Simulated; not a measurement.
# AlH2(nPr) (C3H9Al): geometry, orbitals and charge

Aim: characterise AlH2(nPr) (C3H9Al) as a singlet: its structure, frontier levels and distribution of charge.

Method: RKS PBE0-D4/def2-TZVP; program: unnamed code, Gaussian basis.

Levels to be run: a search for the lowest solution at PBE0-D4/def2-SVP; a single point at PBE0-D4/def2-TZVP.

2 further runs of the same task are left out: 2 set aside as unsound or not needed.

## (1) The structure

The geometry is that of the singlet, from an earlier relaxation (B3LYP-D4/def2-SVP).

13 atoms, charge 0, spin multiplicity 1.

Atoms are counted from 1 here; the program's logs count them from 0.

Bond lengths: Al1–C2 1.967 Å, Al1–H5 1.590 Å, Al1–H6 1.591 Å, C2–C3 1.538 Å, C2–H7 1.110 Å, C2–H8 1.109 Å, C3–C4 1.530 Å, C3–H9 1.105 Å, C3–H10 1.105 Å, C4–H11 1.103 Å, C4–H12 1.103 Å, C4–H13 1.103 Å. Angles: C2–Al1–H5 119.7°, C2–Al1–H6 121.2°, H5–Al1–H6 119.1°, Al1–C2–C3 117.7°, Al1–C2–H7 106.6°, Al1–C2–H8 107.9°, C3–C2–H7 109.8°, C3–C2–H8 110.2°, H7–C2–H8 103.6°, C2–C3–C4 113.7°, C2–C3–H9 109.7°, C2–C3–H10 109.8°, C4–C3–H9 109.1°, C4–C3–H10 109.2°, H9–C3–H10 105.1°, C3–C4–H11 111.1°, C3–C4–H12 111.8°, C3–C4–H13 111.1° and more.

Bonds by kind at the end (by distance):

| bond | count | shortest (Å) | longest (Å) |
| --- | --- | --- | --- |
| C–C | 2 | 1.530 | 1.538 |
| Al–C | 1 | 1.967 | 1.967 |
| C–H | 7 | 1.103 | 1.110 |
| Al–H | 2 | 1.590 | 1.591 |

## (2) Searching for the lowest solution, PBE0-D4/def2-SVP

start.molden holds the orbitals of an earlier run on this state, given as this run's starting guess.

Input file in.yaml:

```yaml
crystal:
  periodic: [false, false, false]
  atoms:
    - {symbol: Al, position_ang: [1.217419, 1.957584, 0.788721]}
    - {symbol: C, position_ang: [0.357752, 0.192833, 0.667666]}
    - {symbol: C, position_ang: [-0.315729, -0.185761, -0.661902]}
    - {symbol: C, position_ang: [-0.989681, -1.559045, -0.640170]}
    - {symbol: H, position_ang: [2.054490, 2.338340, 2.086348]}
    - {symbol: H, position_ang: [1.077638, 3.025307, -0.382880]}
    - {symbol: H, position_ang: [-0.383500, 0.143599, 1.493015]}
    - {symbol: H, position_ang: [1.109230, -0.573037, 0.947261]}
    - {symbol: H, position_ang: [0.430206, -0.162204, -1.477273]}
    - {symbol: H, position_ang: [-1.063231, 0.581487, -0.933795]}
    - {symbol: H, position_ang: [-1.776119, -1.602584, 0.132317]}
    - {symbol: H, position_ang: [-1.457362, -1.801580, -1.608771]}
    - {symbol: H, position_ang: [-0.261112, -2.354929, -0.410546]}
basis:
  gaussian: {orbitals: def2-SVP, initial_orbitals: start.molden}
hamiltonian: {xc: pbe0, dispersion: d4}
output: {orbitals: {seedname: orbitals}}
```

On the command line:

```sh
dft run in.yaml --threads 2 --pin off --events-out ev --progress --plain --max-ram 4352MiB
```

The program printed:

```text
Functional definition: PBE0
  name "PBE0"
  cite "Adamo & Barone, J. Chem. Phys. 110, 6158 (1999) doi:10.1063/1.478522"
  cite "Perdew, Burke & Ernzerhof, Phys. Rev. Lett. 77, 3865 (1996) doi:10.1103/PhysRevLett.77.3865"
  parent pbe
  parameter a = 0.25
  parameter kappa = 0.804
  parameter beta = 0.06672455060314922
  exchange = (1 - a)*pbe_x(kappa = kappa, mu = beta*pi^2/3) + a*exact_x
  correlation = pbe_c(beta = beta)
1222 factors; their error is unknown
mean field evaluation 1: about -9722.1272 eV, gradient 1.2e2 eV
mean field evaluation 2: about -9769.4962 eV, gradient 8.4e1 eV
mean field evaluation 4: about -9842.4049 eV, gradient 5.7e0 eV
mean field evaluation 8: about -9842.7508 eV, gradient 2.3e-3 eV
mean field evaluation 16: about -9842.6607 eV, gradient 7.5e-2 eV
mean field -9842.75082260 eV, -361.7144210745 hartree, gradient 1.9e-5 eV, S^2 0.000000; 1 other end points of the search recorded, 0 dependent functions left out
reference -9842.75085446 eV, -361.7144222452 hartree; 20, 20 occupied and 85, 85 virtual orbitals, 1222 factors
Total energy: -9842.93460830 eV, -361.7211750744 hartree
```

It took 2.5 s on 2 threads of Intel Xeon Platinum 8375C at 2.90GHz, shared host.

HOMO -7.56 eV, LUMO -1.27 eV.

## (3) Single point, PBE0-D4/def2-TZVP

Changes to in.yaml since step 2:

```diff
@@ -17,4 +17,5 @@
 basis:
-  gaussian: {orbitals: def2-SVP, initial_orbitals: start.molden}
+  gaussian: {orbitals: def2-TZVP, initial_orbitals: start.molden}
 hamiltonian: {xc: pbe0, dispersion: d4}
+scf: {omitted_lower_state_checks: [starts]}
 output: {orbitals: {seedname: orbitals}}
```

Launched as before.

The program printed:

```text
Functional definition: PBE0
  name "PBE0"
  cite "Adamo & Barone, J. Chem. Phys. 110, 6158 (1999) doi:10.1063/1.478522"
  cite "Perdew, Burke & Ernzerhof, Phys. Rev. Lett. 77, 3865 (1996) doi:10.1103/PhysRevLett.77.3865"
  parent pbe
  parameter a = 0.25
  parameter kappa = 0.804
  parameter beta = 0.06672455060314922
  exchange = (1 - a)*pbe_x(kappa = kappa, mu = beta*pi^2/3) + a*exact_x
  correlation = pbe_c(beta = beta)
these checks for a lower state are left out or cut short: starts
1215 factors; their error is unknown
mean field evaluation 1: about -9846.6088 eV, gradient 9.3e1 eV
mean field evaluation 2: about -9848.4698 eV, gradient 1.9e0 eV
mean field evaluation 4: about -9848.4745 eV, gradient 4.6e-1 eV
mean field evaluation 8: about -9848.4748 eV, gradient 1.1e-5 eV
mean field -9848.47477731 eV, -361.9247725301 hartree, gradient 1.1e-5 eV, S^2 0.000000; 0 other end points of the search recorded, 0 dependent functions left out
reference -9848.47481688 eV, -361.9247739844 hartree; 20, 20 occupied and 164, 164 virtual orbitals, 1215 factors
Total energy: -9848.65857073 eV, -361.9315268137 hartree
Checks for a lower state left out: starts
```

It took 4 s on 2 threads of Intel Xeon Platinum 8375C at 2.90GHz, shared host.

From the report: HOMO -7.55 eV, LUMO -1.30 eV.

Mulliken charges, from this run's orbitals:

Al1 0.38; C2 -0.45; C3 -0.17; C4 -0.35; H5 -0.10; H6 -0.10; H7 0.12; H8 0.13; H9 0.10; H10 0.10; H11 0.11; H12 0.12; H13 0.11

Largest Mayer bond orders: C3–C4 1.00; C2–C3 1.00; C4–H11 0.97; C4–H13 0.97; C4–H12 0.97; Al1–C2 0.96; C3–H9 0.96; C3–H10 0.96; Al1–H5 0.95; Al1–H6 0.95.

## (4) Results

```
                       quantity                          value
                    point group                             C1
 commonest bond, hydrogen aside  C–C, 2 of mean length 1.534 Å
HOMO, LUMO at PBE0-D4/def2-TZVP                -7.55, -1.30 eV
```

No usable vibrations, so a minimum isn't proven. The point group is read from a loosely relaxed geometry; soft torsions can leave it below the true symmetry.
